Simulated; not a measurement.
## Property card for SnO$_{2}$

SnO2:
```yaml
crystal:
  lattice:
    - [4.76854, 0.00000, 0.00000]
    - [0.00000, 4.76854, 0.00000]
    - [0.00000, 0.00000, 3.21139]
  atoms:
    - { symbol: Sn, position: [0.00000, 0.00000, 0.00000] }
    - { symbol: Sn, position: [0.50000, 0.50000, 0.50000] }
    - { symbol: O, position: [0.80630, 0.80630, 0.50000] }
    - { symbol: O, position: [0.19370, 0.19370, 0.50000] }
    - { symbol: O, position: [0.30630, 0.69370, 0.00000] }
    - { symbol: O, position: [0.69370, 0.30630, 0.00000] }
```

Space group P4_2/mnm (No. 136), rutile; conventional cell a = b = 4.7685 Å, c = 3.2114 Å, α = β = γ = 90.00°.

Method: PBEsol (plane waves, PAW). Geometry: relaxed at this level of theory. Other levels are named where they apply.

### Cell and energy

- Volume per atom: 12.17 Å³
- Density: 6.85 g/cm³
- Formation energy from the elements (no fitted shifts): -1.68 eV/atom

### Electronic structure

* **Band gap**: 0.92 eV (direct)
* **Valence-band maximum**: at Γ
* **Conduction-band minimum**: at Γ
* **Electron effective mass**: 0.17, 0.19, 0.19 mₑ (principal values)
* **Electron effective mass with spin–orbit coupling**: 0.17, 0.19, 0.19 mₑ (principal values)
* **Hole effective mass**: 1.3, 1.3, 1.7 mₑ (principal values)
* **Hole effective mass with spin–orbit coupling**: 1.3, 1.3, 1.7 mₑ (principal values)
* **HSE06 gap on the PBEsol cell**: 2.76 eV
* **Gap with spin–orbit coupling**: 0.93 eV

### Mechanics

Bulk modulus (Birch–Murnaghan fit): 184 GPa
Pressure derivative B′: 5.4
Elastic constants (relaxed ions, GPa): C11 = 229, C12 = 161, C13 = 143, C33 = 404, C44 = 89.4, C66 = 191
Mechanical stability: stable (all eigenvalues of C positive)
Hill bulk and shear moduli: 191 and 88.2 GPa
Young's modulus: 229 GPa
Poisson's ratio: 0.30
Debye temperature from the elastic constants: 519 K

### Dielectric response

* **Electronic dielectric constant ε∞ (DFPT)**: 4.60 (xx = yy), 4.91 (zz)
* **Born charges (a third of the trace)**: Sn +4.27, O -2.14 e

Measured values beside these (the calculation is for a static lattice, so differences also hold thermal and zero-point effects unless the basis says static lattice):

| quantity | measured | PBEsol | basis and source |
|---|---|---|---|
| a (Å) | 4.737 | 4.769 | room temperature; as given in Zenji Hiroi, Progress in Solid State Chemistry (2015), arXiv:1503.02262 |
| c (Å) | 3.186 | 3.211 | room temperature; as given in Zenji Hiroi, Progress in Solid State Chemistry (2015), arXiv:1503.02262 |
| ε∞ | 4.06 | 4.70 | temperature not stated; as given in Jiangang He, Cesare Franchini, Journal of Physics Condensed Matter (2017), arXiv:1706.08159 |
| K_Hill (GPa) | 212 | 191 | temperature not stated; as given in Cormac Toher, Corey Oses, Jose J. Plata et al., Physical Review Materials (2017), arXiv:1611.05714 |
| C11 (GPa) | 262 | 229 | temperature not stated; as given in arXiv:1811.08464 |
| C12 (GPa) | 177 | 161 | temperature not stated; as given in arXiv:1811.08464 |
| C13 (GPa) | 156 | 143 | temperature not stated; as given in arXiv:1811.08464 |
| C33 (GPa) | 450 | 404 | temperature not stated; as given in arXiv:1811.08464 |
| C44 (GPa) | 103 | 89.4 | temperature not stated; as given in arXiv:1811.08464 |

The cell was relaxed with PBEsol under the symmetry of its start. The references are the lowest solids computed at this level, not always the standard phases (solids in place of the gases). Spin–orbit coupling is left out wherever it is not named.

Potentials: the earlier of the program's two PAW sets. The files were generated under PBE; for other functionals the program regenerates the frozen cores, and for LDA and PBEsol the local potential too.
